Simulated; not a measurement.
2H MoSe₂: PBE at its full settings (plane-wave cutoff 520 eV, 12×12×4 k mesh (along the axes of the cell as run), Fermi–Dirac smearing 0.01 eV, no spin polarisation, scalar-relativistic PAW data made under PBE) and at cheaper ones, in a cell of 6 atoms with Γ-centred meshes.

```json
[
 {"level and setting": "PBE", "lattice constant a (Å)": "3.321", "lattice parameter c (Å)": "15.036", "bulk modulus B0 (GPa)": "2.1"},
 {"level and setting": "PBE (Γ point alone)", "lattice constant a (Å)": "3.735", "lattice parameter c (Å)": "16.271", "bulk modulus B0 (GPa)": "2.9"}
]
```

Largest shifts from the full settings: lattice constant a +12.5 % (PBE (Γ point alone)), against a difference of +0.97 % of the full result from the reference 3.289 Å (measured, 300 K, no zero-point or thermal correction; as tabulated in arXiv:1605.07067); lattice parameter c +8.21 % (PBE (Γ point alone)), against a difference of +16.3 % of the full result from the reference 12.927 Å (measured, 300 K, no zero-point or thermal correction; as tabulated in arXiv:1605.07067); bulk modulus from 2.08 to 2.94 GPa (PBE (Γ point alone)).

Caveats: the cell comes from a level without a dispersion term, which matters for the spacing of layers, chains or molecules (PBE, PBE (Γ point alone)). The program's density-functional and Hartree–Fock values are scalar-relativistic unless marked +SOC, with PAW data made under PBE.

Run with cheap settings on purpose, which may leave them unconverged: PBE (Γ point alone).

The program is a quantum-chemistry and plane-wave code.
